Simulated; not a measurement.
# SiCF (doublet): PBE, r2SCAN, PBE0, B3LYP, wB97M-V, B2PLYP, RPA-PBE over vertical spin and charge gaps, cc-pVTZ, part 2 of 3

Gaussian basis; cc-pVTZ, all electrons in the functionals, frozen cores in the correlation of double hybrids and RPA. Earlier steps stand in the parts before.

## 12. PBE0, charge 1, singlet

The input, in.yaml:

```yaml
crystal:
  periodic: [false, false, false]
  atoms:
    - {symbol: C, position_ang: [0.000000, 0.000000, 1.682800]}
    - {symbol: Si, position_ang: [0.000000, 0.000000, -0.047400]}
    - {symbol: F, position_ang: [0.000000, 0.000000, -1.635400]}
basis:
  gaussian: {orbitals: cc-pVTZ}
total_charge: 1
magnetization: {spin_polarized: true, initial_magnetization: 0}
hamiltonian: {xc: {name: PBE0}}
output: {orbitals: {seedname: orbitals}}
```

Run with:

```console
> dft run in.yaml --threads 1 --pin off --events-out ev --progress --plain --max-ram 4096MiB --backend cpu
```

What it wrote, shortened:

```text
Functional definition: PBE0
  name "PBE0"
  cite "Adamo & Barone, J. Chem. Phys. 110, 6158 (1999) doi:10.1063/1.478522"
  cite "Perdew, Burke & Ernzerhof, Phys. Rev. Lett. 77, 3865 (1996) doi:10.1103/PhysRevLett.77.3865"
  parent pbe
[...]
603 factors; their error is unknown
[...]
mean field -11611.03558050 eV, -426.6976873409 hartree, gradient 8.9e-6 eV, S^2 1.006707; 6 other end points of the search recorded, 0 dependent functions left out
reference -11611.03560340 eV, -426.6976881822 hartree; 14, 14 occupied and 80, 80 virtual orbitals, 603 factors
Total energy: -11611.03560340 eV, -426.6976881822 hartree
```

It took 6 s on 1 thread of AMD EPYC 7R13, shared host.

From the report: ⟨S²⟩ of the determinant 1.007 (pure singlet: 0.00). The determinant is far from a pure spin state, so its energy mixes those of several spin states (harmless only where they are near-degenerate, as at dissociation).

From charge 0, doublet: +905.2 kJ/mol.

## 13. PBE0, charge 1, triplet

Changes to in.yaml since step 12:

```diff
@@ -9,4 +9,4 @@
 total_charge: 1
-magnetization: {spin_polarized: true, initial_magnetization: 0}
+magnetization: {spin_polarized: true, initial_magnetization: 2}
 hamiltonian: {xc: {name: PBE0}}
-output: {orbitals: {seedname: orbitals}}
+output: {forces: true, orbitals: {seedname: orbitals}}
```

Run with:

```console
> dft run in.yaml --threads 2 --pin off --events-out ev --progress --plain --max-ram 24576MiB --backend cuda --devices 0, --max-vram 18GiB
```

What it wrote, shortened:

```text
Functional definition: PBE0
  name "PBE0"
  cite "Adamo & Barone, J. Chem. Phys. 110, 6158 (1999) doi:10.1063/1.478522"
  cite "Perdew, Burke & Ernzerhof, Phys. Rev. Lett. 77, 3865 (1996) doi:10.1103/PhysRevLett.77.3865"
  parent pbe
[...]
603 factors; their error is unknown
[...]
mean field -11611.34458620 eV, -426.7090430906 hartree, gradient 6.3e-5 eV, S^2 2.010322; 0 other end points of the search recorded, 0 dependent functions left out
[...]
reference -11611.34461006 eV, -426.7090439677 hartree; 15, 13 occupied and 79, 81 virtual orbitals, 603 factors
Total energy: -11611.34461006 eV, -426.7090439677 hartree
Atom 0 at     0.000000     0.000000     1.682800 Å, force    -0.000000    -0.000000     3.041280 eV/Å
Atom 1 at     0.000000     0.000000    -0.047400 Å, force     0.000000     0.000000    -4.699612 eV/Å
Atom 2 at     0.000000     0.000000    -1.635400 Å, force    -0.000000    -0.000000     1.658332 eV/Å
Dipole moment:     0.000000    -0.000000     0.257244 e Å
```

Run time: 12 s. Hardware: 1 × H100 (card shared with other runs) with 2 threads of AMD EPYC 7R13, shared host; peak host memory 0.79 GiB.

From the report: ⟨S²⟩ of the determinant 2.010 (pure triplet: 2.00).

From charge 0, doublet: +875.4 kJ/mol.

## 14. B3LYP, charge 0, doublet

The input, in.yaml:

```yaml
crystal:
  periodic: [false, false, false]
  atoms:
    - {symbol: C, position_ang: [0.000000, 0.000000, 1.682800]}
    - {symbol: Si, position_ang: [0.000000, 0.000000, -0.047400]}
    - {symbol: F, position_ang: [0.000000, 0.000000, -1.635400]}
basis:
  gaussian: {orbitals: cc-pVTZ}
magnetization: {spin_polarized: true, initial_magnetization: 1}
hamiltonian: {xc: {name: B3LYP}}
```

Same command.

What it wrote, shortened:

```text
Functional definition: B3LYP
  name "B3LYP"
  cite "Stephens, Devlin, Chabalowski & Frisch, J. Phys. Chem. 98, 11623 (1994) doi:10.1021/j100096a001"
  cite "Becke, Phys. Rev. A 38, 3098 (1988) doi:10.1103/PhysRevA.38.3098"
  cite "Lee, Yang & Parr, Phys. Rev. B 37, 785 (1988) doi:10.1103/PhysRevB.37.785"
  cite "Vosko, Wilk & Nusair, Can. J. Phys. 58, 1200 (1980) doi:10.1139/p80-159"
[...]
594 factors; their error is unknown
[...]
mean field -11628.28526315 eV, -427.3316014860 hartree, gradient 1.6e-5 eV, S^2 0.754221; 3 other end points of the search recorded, 0 dependent functions left out
reference -11628.28544816 eV, -427.3316082848 hartree; 15, 14 occupied and 79, 80 virtual orbitals, 594 factors
Total energy: -11628.28544816 eV, -427.3316082848 hartree
```

Wall time 8 s (1 × H100 (card shared with other runs) with 2 threads of AMD EPYC 7R13, shared host); peak host memory 0.79 GiB.

From the report: ⟨S²⟩ of the determinant 0.754 (pure doublet: 0.75).

## 15. B3LYP, charge 0, quartet

Changes to in.yaml since step 14:

```diff
@@ -8,3 +8,3 @@
   gaussian: {orbitals: cc-pVTZ}
-magnetization: {spin_polarized: true, initial_magnetization: 1}
+magnetization: {spin_polarized: true, initial_magnetization: 3}
 hamiltonian: {xc: {name: B3LYP}}
```

Same command.

What it wrote, shortened:

```text
Functional definition: B3LYP
  name "B3LYP"
  cite "Stephens, Devlin, Chabalowski & Frisch, J. Phys. Chem. 98, 11623 (1994) doi:10.1021/j100096a001"
  cite "Becke, Phys. Rev. A 38, 3098 (1988) doi:10.1103/PhysRevA.38.3098"
  cite "Lee, Yang & Parr, Phys. Rev. B 37, 785 (1988) doi:10.1103/PhysRevB.37.785"
  cite "Vosko, Wilk & Nusair, Can. J. Phys. 58, 1200 (1980) doi:10.1139/p80-159"
[...]
594 factors; their error is unknown
[...]
mean field -11627.22737823 eV, -427.2927249322 hartree, gradient 2.4e-5 eV, S^2 3.753024; 1 other end points of the search recorded, 0 dependent functions left out
reference -11627.22755651 eV, -427.2927314838 hartree; 16, 13 occupied and 78, 81 virtual orbitals, 594 factors
Total energy: -11627.22755651 eV, -427.2927314838 hartree
```

Wall time 2.2 s (1 × H100 (card shared with other runs) with 2 threads of AMD EPYC 7R13, shared host); peak host memory 0.79 GiB.

From the report: ⟨S²⟩ of the determinant 3.753 (pure quartet: 3.75).

From charge 0, doublet: +102.1 kJ/mol.

## 16. B3LYP, charge 1, singlet

Changes to in.yaml since step 15:

```diff
@@ -8,3 +8,4 @@
   gaussian: {orbitals: cc-pVTZ}
-magnetization: {spin_polarized: true, initial_magnetization: 3}
+total_charge: 1
+magnetization: {spin_polarized: true, initial_magnetization: 0}
 hamiltonian: {xc: {name: B3LYP}}
```

Run with:

```console
> dft run in.yaml --threads 1 --pin off --events-out ev --progress --plain --max-ram 4096MiB --backend cpu
```

What it wrote, shortened:

```text
Functional definition: B3LYP
  name "B3LYP"
  cite "Stephens, Devlin, Chabalowski & Frisch, J. Phys. Chem. 98, 11623 (1994) doi:10.1021/j100096a001"
  cite "Becke, Phys. Rev. A 38, 3098 (1988) doi:10.1103/PhysRevA.38.3098"
  cite "Lee, Yang & Parr, Phys. Rev. B 37, 785 (1988) doi:10.1103/PhysRevB.37.785"
  cite "Vosko, Wilk & Nusair, Can. J. Phys. 58, 1200 (1980) doi:10.1139/p80-159"
[...]
594 factors; their error is unknown
[...]
mean field -11618.85750745 eV, -426.9851378543 hartree, gradient 2.0e-5 eV, S^2 1.004843; 6 other end points of the search recorded, 0 dependent functions left out
reference -11618.85770169 eV, -426.9851449925 hartree; 14, 14 occupied and 80, 80 virtual orbitals, 594 factors
Total energy: -11618.85770169 eV, -426.9851449925 hartree
```

Run time: 6 s. Hardware: 1 thread of AMD EPYC 7R13, shared host.

From the report: ⟨S²⟩ of the determinant 1.005 (pure singlet: 0.00). The determinant is far from a pure spin state, so its energy mixes those of several spin states (harmless only where they are near-degenerate, as at dissociation).

From charge 0, doublet: +909.6 kJ/mol.

## 17. B3LYP, charge 1, triplet

Changes to in.yaml since step 16:

```diff
@@ -9,3 +9,3 @@
 total_charge: 1
-magnetization: {spin_polarized: true, initial_magnetization: 0}
+magnetization: {spin_polarized: true, initial_magnetization: 2}
 hamiltonian: {xc: {name: B3LYP}}
```

Run with:

```console
> dft run in.yaml --threads 2 --pin off --events-out ev --progress --plain --max-ram 24576MiB --backend cuda --devices 0, --max-vram 18GiB
```

What it wrote, shortened:

```text
Functional definition: B3LYP
  name "B3LYP"
  cite "Stephens, Devlin, Chabalowski & Frisch, J. Phys. Chem. 98, 11623 (1994) doi:10.1021/j100096a001"
  cite "Becke, Phys. Rev. A 38, 3098 (1988) doi:10.1103/PhysRevA.38.3098"
  cite "Lee, Yang & Parr, Phys. Rev. B 37, 785 (1988) doi:10.1103/PhysRevB.37.785"
  cite "Vosko, Wilk & Nusair, Can. J. Phys. 58, 1200 (1980) doi:10.1139/p80-159"
[...]
594 factors; their error is unknown
[...]
mean field -11619.12189438 eV, -426.9948538949 hartree, gradient 2.7e-5 eV, S^2 2.004052; 0 other end points of the search recorded, 0 dependent functions left out
reference -11619.12208960 eV, -426.9948610690 hartree; 15, 13 occupied and 79, 81 virtual orbitals, 594 factors
Total energy: -11619.12208960 eV, -426.9948610690 hartree
```

It took 12 s on 1 × H100 (card shared with other runs) with 2 threads of AMD EPYC 7R13, shared host; peak host memory 0.78 GiB.

From the report: ⟨S²⟩ of the determinant 2.004 (pure triplet: 2.00).

From charge 0, doublet: +884.1 kJ/mol.

## 18. wB97M-V, charge 0, doublet

Changes to in.yaml since step 17:

```diff
@@ -8,4 +8,4 @@
   gaussian: {orbitals: cc-pVTZ}
-total_charge: 1
-magnetization: {spin_polarized: true, initial_magnetization: 2}
-hamiltonian: {xc: {name: B3LYP}}
+magnetization: {spin_polarized: true, initial_magnetization: 1}
+hamiltonian: {xc: {name: wB97M-V}}
+output: {orbitals: {seedname: orbitals}}
```

The command is unchanged.

What it wrote, shortened:

```text
Functional definition: wB97M-V
  name "wB97M-V"
  cite "Mardirossian & Head-Gordon, J. Chem. Phys. 144, 214110 (2016) doi:10.1063/1.4952647"
  cite "Becke, J. Chem. Phys. 107, 8554 (1997) doi:10.1063/1.475007"
  cite "Vydrov & Van Voorhis, J. Chem. Phys. 133, 244103 (2010) doi:10.1063/1.3521275"
  # Of w^i u^j: cxij and so on, Table III.
[...]
  gx(w, u) = 1 - cx + cx01*u + cx10*w
[...]
      + integral(e_c_pw_mod_opposite_spin*gos(b97_w_opposite, b97_u_opposite)) + vv10(b, c)
594 factors; their error is unknown
118 factors; integrals over basis functions are off by at most 1.3e-4 eV
[...]
mean field -11626.17228936 eV, -427.2539511312 hartree, gradient 4.4e-5 eV, S^2 0.758991; 3 other end points of the search recorded, 0 dependent functions left out
reference -11626.17232159 eV, -427.2539523159 hartree; 15, 14 occupied and 79, 80 virtual orbitals, 594 factors
Total energy: -11626.17232159 eV, -427.2539523159 hartree
```

Wall time 10 s (1 × H100 (card shared with other runs) with 2 threads of AMD EPYC 7R13, shared host); peak host memory 0.84 GiB.

From the report: ⟨S²⟩ of the determinant 0.759 (pure doublet: 0.75).

## 19. wB97M-V, charge 0, quartet

Changes to in.yaml since step 18:

```diff
@@ -8,3 +8,3 @@
   gaussian: {orbitals: cc-pVTZ}
-magnetization: {spin_polarized: true, initial_magnetization: 1}
+magnetization: {spin_polarized: true, initial_magnetization: 3}
 hamiltonian: {xc: {name: wB97M-V}}
```

Launched as before.

What it wrote, shortened:

```text
Functional definition: wB97M-V
  name "wB97M-V"
  cite "Mardirossian & Head-Gordon, J. Chem. Phys. 144, 214110 (2016) doi:10.1063/1.4952647"
  cite "Becke, J. Chem. Phys. 107, 8554 (1997) doi:10.1063/1.475007"
  cite "Vydrov & Van Voorhis, J. Chem. Phys. 133, 244103 (2010) doi:10.1063/1.3521275"
  # Of w^i u^j: cxij and so on, Table III.
[...]
  gx(w, u) = 1 - cx + cx01*u + cx10*w
[...]
      + integral(e_c_pw_mod_opposite_spin*gos(b97_w_opposite, b97_u_opposite)) + vv10(b, c)
594 factors; their error is unknown
118 factors; integrals over basis functions are off by at most 1.3e-4 eV
[...]
mean field -11625.35241295 eV, -427.2238212290 hartree, gradient 4.1e-5 eV, S^2 3.752729; 1 other end points of the search recorded, 0 dependent functions left out
reference -11625.35244429 eV, -427.2238223807 hartree; 16, 13 occupied and 78, 81 virtual orbitals, 594 factors
Total energy: -11625.35244429 eV, -427.2238223807 hartree
```

Run time: 3.3 s. Hardware: 1 × H100 (card shared with other runs) with 2 threads of AMD EPYC 7R13, shared host; peak host memory 0.84 GiB.

From the report: ⟨S²⟩ of the determinant 3.753 (pure quartet: 3.75).

From charge 0, doublet: +79.1 kJ/mol.

## 20. wB97M-V, charge 1, singlet

Changes to in.yaml since step 19:

```diff
@@ -8,3 +8,4 @@
   gaussian: {orbitals: cc-pVTZ}
-magnetization: {spin_polarized: true, initial_magnetization: 3}
+total_charge: 1
+magnetization: {spin_polarized: true, initial_magnetization: 0}
 hamiltonian: {xc: {name: wB97M-V}}
```

Run with:

```console
> dft run in.yaml --threads 1 --pin off --events-out ev --progress --plain --max-ram 4096MiB --backend cpu
```

What it wrote, shortened:

```text
Functional definition: wB97M-V
  name "wB97M-V"
  cite "Mardirossian & Head-Gordon, J. Chem. Phys. 144, 214110 (2016) doi:10.1063/1.4952647"
  cite "Becke, J. Chem. Phys. 107, 8554 (1997) doi:10.1063/1.475007"
  cite "Vydrov & Van Voorhis, J. Chem. Phys. 133, 244103 (2010) doi:10.1063/1.3521275"
  # Of w^i u^j: cxij and so on, Table III.
[...]
  gx(w, u) = 1 - cx + cx01*u + cx10*w
[...]
      + integral(e_c_pw_mod_opposite_spin*gos(b97_w_opposite, b97_u_opposite)) + vv10(b, c)
594 factors; their error is unknown
118 factors; integrals over basis functions are off by at most 1.3e-4 eV
[...]
mean field -11616.73162289 eV, -426.9070130379 hartree, gradient 2.6e-5 eV, S^2 1.001627; 5 other end points of the search recorded, 0 dependent functions left out
reference -11616.73165537 eV, -426.9070142313 hartree; 14, 14 occupied and 80, 80 virtual orbitals, 594 factors
Total energy: -11616.73165537 eV, -426.9070142313 hartree
```

It took 23 s on 1 thread of AMD EPYC 7R13, shared host; peak memory 0.31 GiB.

From the report: ⟨S²⟩ of the determinant 1.002 (pure singlet: 0.00). The determinant is far from a pure spin state, so its energy mixes those of several spin states (harmless only where they are near-degenerate, as at dissociation).

From charge 0, doublet: +910.9 kJ/mol.

## 21. wB97M-V, charge 1, triplet

Changes to in.yaml since step 20:

```diff
@@ -9,4 +9,4 @@
 total_charge: 1
-magnetization: {spin_polarized: true, initial_magnetization: 0}
+magnetization: {spin_polarized: true, initial_magnetization: 2}
 hamiltonian: {xc: {name: wB97M-V}}
-output: {orbitals: {seedname: orbitals}}
+output: {forces: true, orbitals: {seedname: orbitals}}
```

Run with:

```console
> dft run in.yaml --threads 2 --pin off --events-out ev --progress --plain --max-ram 24576MiB --backend cuda --devices 0, --max-vram 18GiB
```

What it wrote:

```text
Functional definition: wB97M-V
  name "wB97M-V"
  cite "Mardirossian & Head-Gordon, J. Chem. Phys. 144, 214110 (2016) doi:10.1063/1.4952647"
  cite "Becke, J. Chem. Phys. 107, 8554 (1997) doi:10.1063/1.475007"
  cite "Vydrov & Van Voorhis, J. Chem. Phys. 133, 244103 (2010) doi:10.1063/1.3521275"
  # Of w^i u^j: cxij and so on, Table III.
  parameter omega = 0.3/bohr
  parameter cx = 0.15
  parameter cx01 = 1.007
  parameter cx10 = 0.259
  parameter css00 = 0.443
  parameter css04 = -1.437
  parameter css10 = -4.535
  parameter css20 = -3.390
  parameter css43 = 4.278
  parameter cos00 = 1.000
  parameter cos10 = 1.358
  parameter cos20 = 2.924
  parameter cos21 = -8.812
  parameter cos60 = -1.390
  parameter cos61 = 9.142
  parameter b = 6.0
  parameter c = 0.01
  gx(w, u) = 1 - cx + cx01*u + cx10*w
  gss(w, u) = css00 + css04*u^4 + css10*w + css20*w^2 + css43*w^4*u^3
  gos(w, u) = cos00 + cos10*w + (cos20 + cos21*u)*w^2 + (cos60 + cos61*u)*w^6
  exchange = spin_sum(e_x_unif_sr(omega)*gx(b97_w, b97_u_x)) + cx*exact_x_sr(omega) + exact_x_lr(omega)
  correlation = spin_sum(e_c_pw_mod_same_spin*gss(b97_w, b97_u_same))
      + integral(e_c_pw_mod_opposite_spin*gos(b97_w_opposite, b97_u_opposite)) + vv10(b, c)
594 factors; their error is unknown
118 factors; integrals over basis functions are off by at most 1.3e-4 eV
mean field evaluation 1: about -11609.3594 eV, gradient 5.3e1 eV
mean field evaluation 2: about -11593.7553 eV, gradient 8.9e1 eV
mean field evaluation 4: about -11617.1361 eV, gradient 4.0e0 eV
mean field evaluation 8: about -11617.2301 eV, gradient 1.2e-1 eV
mean field evaluation 16: about -11617.2365 eV, gradient 9.0e-4 eV
mean field -11617.23653023 eV, -426.9255680402 hartree, gradient 1.8e-5 eV, S^2 2.008958; 0 other end points of the search recorded, 0 dependent functions left out
the calculation of the forces begins
reference -11617.23656232 eV, -426.9255692194 hartree; 15, 13 occupied and 79, 81 virtual orbitals, 594 factors
Total energy: -11617.23656232 eV, -426.9255692194 hartree
Atom 0 at     0.000000     0.000000     1.682800 Å, force    -0.000000    -0.000000     3.134313 eV/Å
Atom 1 at     0.000000     0.000000    -0.047400 Å, force     0.000000     0.000000    -4.755904 eV/Å
Atom 2 at     0.000000     0.000000    -1.635400 Å, force    -0.000000     0.000000     1.621591 eV/Å
Dipole moment:     0.000000    -0.000000     0.242531 e Å
```

Run time: 18 s. Hardware: 1 × H100 (card shared with other runs) with 2 threads of AMD EPYC 7R13, shared host; peak host memory 0.84 GiB.

From the report: ⟨S²⟩ of the determinant 2.009 (pure triplet: 2.00).

From charge 0, doublet: +862.2 kJ/mol.

[end of part 2 of 3]
